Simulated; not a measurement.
# CH₅AlSi: one molecule under many settings

How do the results and run time of CH₅AlSi respond when the settings are drawn wide?

The runs use an electronic-structure code, Gaussian basis; the settings change from run to run.

1 further run of the same task is left out (it didn't finish).

### 1 The molecule

The geometry comes from an earlier relaxation with PBE0-D4 in a triple-zeta def2 set; it is a stationary point, not always the lowest conformer.

8 atoms, charge 0, spin multiplicity 1.

Atoms are counted from 1 here; the program's logs count them from 0.

Bond lengths: C1–Al2 1.951 Å, C1–Si3 1.924 Å, C1–H4 1.098 Å, C1–H5 1.089 Å, Al2–Si3 2.327 Å, Al2–H6 1.581 Å, Si3–H7 1.489 Å, Si3–H8 1.489 Å. Angles: Al2–C1–Si3 73.8°, Al2–C1–H4 109.8°, Al2–C1–H5 129.3°, Si3–C1–H4 111.0°, Si3–C1–H5 119.6°, H4–C1–H5 108.9°, C1–Al2–Si3 52.6°, C1–Al2–H6 142.0°, Si3–Al2–H6 165.4°, C1–Si3–Al2 53.6°, C1–Si3–H7 112.6°, C1–Si3–H8 117.3°, Al2–Si3–H7 118.3°, Al2–Si3–H8 130.9°, H7–Si3–H8 109.4°.

Geometry (Å):

```
C    -0.41523    0.29021   -0.76247
Al    0.09577    1.18775    0.89254
Si    0.45375   -1.04019    0.32282
H    -1.50190    0.13443   -0.78106
H    -0.06638    0.46780   -1.77906
H     0.05805    2.59666    1.60867
H     1.79080   -1.42631   -0.20703
H    -0.32266   -2.26756    0.64969
```

### 2 B2PLYP/x2c-TZVPPall

This run has relativity set to scalar, high accuracy.

Contents of in.yaml:

```yaml
crystal:
  periodic: [false, false, false]
  atoms:
    - {symbol: C, position_ang: [-0.415229, 0.290210, -0.762469]}
    - {symbol: Al, position_ang: [0.095773, 1.187750, 0.892544]}
    - {symbol: Si, position_ang: [0.453746, -1.040187, 0.322816]}
    - {symbol: H, position_ang: [-1.501896, 0.134429, -0.781059]}
    - {symbol: H, position_ang: [-0.066379, 0.467803, -1.779065]}
    - {symbol: H, position_ang: [0.058049, 2.596665, 1.608671]}
    - {symbol: H, position_ang: [1.790796, -1.426309, -0.207033]}
    - {symbol: H, position_ang: [-0.322662, -2.267559, 0.649694]}
basis:
  gaussian: {orbitals: x2c-TZVPPall}
hamiltonian: {xc: {name: B2PLYP}, pseudopotentials: {relativity: scalar}}
accuracy: high
output: {forces: true}
```

Run with:

```bash
> dft run in.yaml --threads 2 --pin off --events-out ev --progress --plain --max-ram 4352MiB
```

The log of the run (excerpt; [...] marks lines left out):

```text
Functional definition: B2PLYP
  name "B2PLYP"
  cite "Grimme, J. Chem. Phys. 124, 034108 (2006) doi:10.1063/1.2148954"
  cite "Becke, Phys. Rev. A 38, 3098 (1988) doi:10.1103/PhysRevA.38.3098"
  cite "Lee, Yang & Parr, Phys. Rev. B 37, 785 (1988) doi:10.1103/PhysRevB.37.785"
[...]
3146 factors; integrals over basis functions are off by at most 3.8e-9 eV
[...]
mean field -15609.93386822 eV, -573.6544888639 hartree, gradient 4.6e-8 eV, S^2 0.000000; 0 other end points of the search recorded, 0 dependent functions left out
11 core orbitals not correlated: weight in the atoms' cores, before any rotation towards them, 1.000 or more for the frozen orbitals, at most 0.000 for the correlated occupied ones
reference -15609.93389541 eV, -573.6544898631 hartree; 8, 8 occupied and 166, 166 virtual orbitals, 3146 factors
second order -12.54747582 eV of doubles, -0.00000000 eV of singles
[...]
Total energy: -15613.32171388 eV, -573.7789898956 hartree
Relativity: scalar
Atom 0 at    -0.415229     0.290210    -0.762469 Å, force    -0.098283     0.023816    -0.177578 eV/Å
Atom 1 at     0.095773     1.187750     0.892544 Å, force    -0.004728     0.197700     0.107167 eV/Å
Atom 2 at     0.453746    -1.040187     0.322816 Å, force     0.097150    -0.257477     0.024473 eV/Å
Atom 3 at    -1.501896     0.134429    -0.781059 Å, force     0.091549     0.018141    -0.004890 eV/Å
Atom 4 at    -0.066379     0.467803    -1.779065 Å, force    -0.039246    -0.013728     0.094243 eV/Å
Atom 5 at     0.058049     2.596665     1.608671 Å, force     0.006108    -0.119977    -0.055638 eV/Å
Atom 6 at     1.790796    -1.426309    -0.207033 Å, force    -0.141112     0.030773     0.051080 eV/Å
Atom 7 at    -0.322662    -2.267559     0.649694 Å, force     0.088563     0.120752    -0.038859 eV/Å
Dipole moment:    -0.064846     0.200165     0.020527 e Å
```

It took 41 s on 2 threads of Arm Neoverse V1, shared host; peak memory 0.92 GiB.

Largest force 0.276 eV/Å, dipole 1.02 D.

### 3 B3LYP/STO-3G

Options: multiplicity 3, restricted open-shell orbitals, atoms shaken by 0.08 Å, a grid of angular degree 11.

Contents of in.yaml:

```yaml
crystal:
  periodic: [false, false, false]
  atoms:
    - {symbol: C, position_ang: [-0.311505, 0.327230, -0.862049]}
    - {symbol: Al, position_ang: [0.084508, 1.188126, 0.846744]}
    - {symbol: Si, position_ang: [0.428049, -1.088131, 0.327261]}
    - {symbol: H, position_ang: [-1.497748, 0.147234, -0.792015]}
    - {symbol: H, position_ang: [-0.190455, 0.502520, -1.699703]}
    - {symbol: H, position_ang: [-0.126405, 2.541915, 1.632610]}
    - {symbol: H, position_ang: [1.804614, -1.563601, -0.164469]}
    - {symbol: H, position_ang: [-0.235150, -2.345669, 0.723487]}
basis:
  gaussian: {orbitals: STO-3G, final_grid: {core_spheres: 5, valence_spheres: 4, degree: 11}}
magnetization: {spin_polarized: false, initial_magnetization: 2}
hamiltonian: {xc: {name: B3LYP}}
```

Same command.

The log of the run (excerpt; [...] marks lines left out):

```text
Functional definition: B3LYP
  name "B3LYP"
  cite "Stephens, Devlin, Chabalowski & Frisch, J. Phys. Chem. 98, 11623 (1994) doi:10.1021/j100096a001"
  cite "Becke, Phys. Rev. A 38, 3098 (1988) doi:10.1103/PhysRevA.38.3098"
  cite "Lee, Yang & Parr, Phys. Rev. B 37, 785 (1988) doi:10.1103/PhysRevB.37.785"
  cite "Vosko, Wilk & Nusair, Can. J. Phys. 58, 1200 (1980) doi:10.1139/p80-159"
[...]
325 factors; integrals over basis functions are off by at most 7.0e-5 eV
[...]
mean field -15400.70351814 eV, -565.9654153200 hartree, gradient 2.2e-6 eV, S^2 2.000000; 5 other end points of the search recorded, 0 dependent functions left out
reference -15400.70393589 eV, -565.9654306719 hartree; 20, 18 occupied and 8, 10 virtual orbitals, 325 factors
Total energy: -15400.70393589 eV, -565.9654306719 hartree
```

Run time: 1.1 s. Hardware: 2 threads of Arm Neoverse V1, shared host.

### 4 B3LYP5/def2-TZVP

Options: charge +1, multiplicity 2.

Contents of in.yaml:

```yaml
crystal:
  periodic: [false, false, false]
  atoms:
    - {symbol: C, position_ang: [-0.415229, 0.290210, -0.762469]}
    - {symbol: Al, position_ang: [0.095773, 1.187750, 0.892544]}
    - {symbol: Si, position_ang: [0.453746, -1.040187, 0.322816]}
    - {symbol: H, position_ang: [-1.501896, 0.134429, -0.781059]}
    - {symbol: H, position_ang: [-0.066379, 0.467803, -1.779065]}
    - {symbol: H, position_ang: [0.058049, 2.596665, 1.608671]}
    - {symbol: H, position_ang: [1.790796, -1.426309, -0.207033]}
    - {symbol: H, position_ang: [-0.322662, -2.267559, 0.649694]}
basis:
  gaussian: {orbitals: def2-TZVP}
total_charge: 1
magnetization: {spin_polarized: true, initial_magnetization: 1}
hamiltonian: {xc: {name: B3LYP5}}
output: {forces: true}
```

Same command.

The log of the run (excerpt; [...] marks lines left out):

```text
Functional definition: B3LYP5
  name "B3LYP5"
  cite "Stephens, Devlin, Chabalowski & Frisch, J. Phys. Chem. 98, 11623 (1994) doi:10.1021/j100096a001"
  cite "Becke, Phys. Rev. A 38, 3098 (1988) doi:10.1103/PhysRevA.38.3098"
  cite "Lee, Yang & Parr, Phys. Rev. B 37, 785 (1988) doi:10.1103/PhysRevB.37.785"
  cite "Vosko, Wilk & Nusair, Can. J. Phys. 58, 1200 (1980) doi:10.1139/p80-159"
[...]
920 factors; their error is unknown
[...]
mean field -15581.60574978 eV, -572.6134497129 hartree, gradient 1.7e-5 eV, S^2 0.753384; 2 other end points of the search recorded, 0 dependent functions left out
[...]
reference -15581.60601788 eV, -572.6134595653 hartree; 19, 18 occupied and 116, 117 virtual orbitals, 920 factors
Total energy: -15581.60601788 eV, -572.6134595653 hartree
Atom 0 at    -0.415229     0.290210    -0.762469 Å, force     0.091848    -1.597307     0.793656 eV/Å
Atom 1 at     0.095773     1.187750     0.892544 Å, force    -0.581845     2.983096     0.162853 eV/Å
Atom 2 at     0.453746    -1.040187     0.322816 Å, force    -0.231352    -2.286232    -2.693980 eV/Å
Atom 3 at    -1.501896     0.134429    -0.781059 Å, force     0.015775     0.161754     0.375904 eV/Å
Atom 4 at    -0.066379     0.467803    -1.779065 Å, force     0.554588     0.355922     0.249589 eV/Å
Atom 5 at     0.058049     2.596665     1.608671 Å, force     0.135136    -0.440022     0.127237 eV/Å
Atom 6 at     1.790796    -1.426309    -0.207033 Å, force     0.053501     0.399230     0.447923 eV/Å
Atom 7 at    -0.322662    -2.267559     0.649694 Å, force    -0.037651     0.423560     0.536817 eV/Å
Dipole moment:     0.014186     0.151156     0.231185 e Å
```

Run time: 4.8 s. Hardware: 2 threads of Arm Neoverse V1, shared host.

Largest force 3.541 eV/Å, ⟨S²⟩ 0.753.

### 5 HF/aug-pcseg-2

Options: atoms shaken by 0.15 Å, relativity set to scalar.

Contents of in.yaml:

```yaml
crystal:
  periodic: [false, false, false]
  atoms:
    - {symbol: C, position_ang: [-0.570619, 0.412609, -0.751539]}
    - {symbol: Al, position_ang: [0.133416, 1.391154, 0.996403]}
    - {symbol: Si, position_ang: [0.253557, -1.263342, 0.197371]}
    - {symbol: H, position_ang: [-1.729184, 0.292412, -0.928362]}
    - {symbol: H, position_ang: [-0.085223, 0.597858, -1.774331]}
    - {symbol: H, position_ang: [0.061510, 2.583949, 1.536274]}
    - {symbol: H, position_ang: [1.757692, -1.212767, -0.258170]}
    - {symbol: H, position_ang: [-0.128112, -2.050863, 0.683865]}
basis:
  gaussian: {orbitals: aug-pcseg-2}
hamiltonian: {xc: {name: HF}, pseudopotentials: {relativity: scalar}}
output: {forces: true}
```

Same command.

The log of the run (excerpt; [...] marks lines left out):

```text
Functional definition: HF
  name "HF"
  cite "Fock, Z. Phys. 61, 126 (1930) doi:10.1007/BF01340294"
  parent pbe
[...]
1378 factors; their error is unknown
[...]
mean field -15572.90184973 eV, -572.2935872857 hartree, gradient 1.3e-5 eV, S^2 0.000000; 0 other end points of the search recorded, 0 dependent functions left out
[...]
reference -15572.90184973 eV, -572.2935872857 hartree; 19, 19 occupied and 242, 242 virtual orbitals, 1378 factors
Total energy: -15572.90184973 eV, -572.2935872857 hartree
Relativity: scalar
Atom 0 at    -0.570619     0.412609    -0.751539 Å, force    -0.965719    -0.804636    -0.489080 eV/Å
Atom 1 at     0.133416     1.391154     0.996403 Å, force    -0.361361    -8.889983    -4.077097 eV/Å
Atom 2 at     0.253557    -1.263342     0.197371 Å, force    12.627792    27.286291   -13.672150 eV/Å
Atom 3 at    -1.729184     0.292412    -0.928362 Å, force     2.469405     0.461584     0.468088 eV/Å
Atom 4 at    -0.085223     0.597858    -1.774331 Å, force    -0.805103    -0.478244     1.684338 eV/Å
Atom 5 at     0.061510     2.583949     1.536274 Å, force    -0.291910     5.942425     2.484917 eV/Å
Atom 6 at     1.757692    -1.212767    -0.258170 Å, force    -1.541469    -0.785719     0.320904 eV/Å
Atom 7 at    -0.128112    -2.050863     0.683865 Å, force   -11.131634   -22.731718    13.280080 eV/Å
Dipole moment:    -0.108242     0.092834    -0.054252 e Å
```

Wall time 7 s (2 threads of Arm Neoverse V1, shared host); peak memory 0.74 GiB.

Largest force 33.029 eV/Å, dipole 0.73 D.

### 6 r2SCAN0/aug-cc-pVDZ

This run has charge +1, multiplicity 2, finite nuclei, D3(BJ) dispersion.

Contents of in.yaml:

```yaml
crystal:
  periodic: [false, false, false]
  atoms:
    - {symbol: C, position_ang: [-0.415229, 0.290210, -0.762469]}
    - {symbol: Al, position_ang: [0.095773, 1.187750, 0.892544]}
    - {symbol: Si, position_ang: [0.453746, -1.040187, 0.322816]}
    - {symbol: H, position_ang: [-1.501896, 0.134429, -0.781059]}
    - {symbol: H, position_ang: [-0.066379, 0.467803, -1.779065]}
    - {symbol: H, position_ang: [0.058049, 2.596665, 1.608671]}
    - {symbol: H, position_ang: [1.790796, -1.426309, -0.207033]}
    - {symbol: H, position_ang: [-0.322662, -2.267559, 0.649694]}
basis:
  gaussian: {orbitals: aug-cc-pVDZ, nuclear_model: gaussian}
total_charge: 1
magnetization: {spin_polarized: true, initial_magnetization: 1}
hamiltonian: {xc: {name: r2SCAN0}, dispersion: d3bj}
output: {forces: true}
```

The command is unchanged.

The log of the run (excerpt; [...] marks lines left out):

```text
Warning: the engine holds no damping parameters fitted to this dispersion correction and functional, so the run takes those fitted to r2scan0 beside the three-body term, which d3bj leaves out (hamiltonian.dispersion, under Limitations)
Functional definition: r2SCAN0
  name "r2SCAN0"
  cite "Bursch, Neugebauer, Ehlert & Grimme, J. Chem. Phys. 156, 134105 (2022) doi:10.1063/5.0086040"
  cite "Furness, Kaplan, Ning, Perdew & Sun, J. Phys. Chem. Lett. 11, 8208 (2020) doi:10.1021/acs.jpclett.0c02405"
  cite "Furness, Kaplan, Ning, Perdew & Sun, J. Phys. Chem. Lett. 11, 9248 (2020) doi:10.1021/acs.jpclett.0c03077"
  parent r2scan
[...]
1208 factors; integrals over basis functions are off by at most 1.2e-3 eV
[...]
mean field -15580.74833641 eV, -572.5819403525 hartree, gradient 3.5e-5 eV, S^2 0.755765; 2 other end points of the search recorded, 0 dependent functions left out
[...]
reference -15580.74835220 eV, -572.5819409328 hartree; 19, 18 occupied and 103, 104 virtual orbitals, 1208 factors
Total energy: -15580.79686832 eV, -572.5837238672 hartree
Atom 0 at    -0.415229     0.290210    -0.762469 Å, force     0.107862    -1.409669     0.930838 eV/Å
Atom 1 at     0.095773     1.187750     0.892544 Å, force    -0.636217     3.176065     0.095143 eV/Å
Atom 2 at     0.453746    -1.040187     0.322816 Å, force    -0.254580    -2.470139    -2.750995 eV/Å
Atom 3 at    -1.501896     0.134429    -0.781059 Å, force    -0.110769     0.088084     0.404126 eV/Å
Atom 4 at    -0.066379     0.467803    -1.779065 Å, force     0.655164     0.329493     0.136297 eV/Å
Atom 5 at     0.058049     2.596665     1.608671 Å, force     0.149459    -0.436464     0.177685 eV/Å
Atom 6 at     1.790796    -1.426309    -0.207033 Å, force     0.189308     0.388633     0.416858 eV/Å
Atom 7 at    -0.322662    -2.267559     0.649694 Å, force    -0.100227     0.333997     0.590048 eV/Å
Dipole moment:     0.022527     0.144306     0.241285 e Å
```

It took 12 s on 2 threads of Arm Neoverse V1, shared host; peak memory 0.39 GiB.

Largest force 3.706 eV/Å, ⟨S²⟩ 0.756.

[end of part 1 of 2]
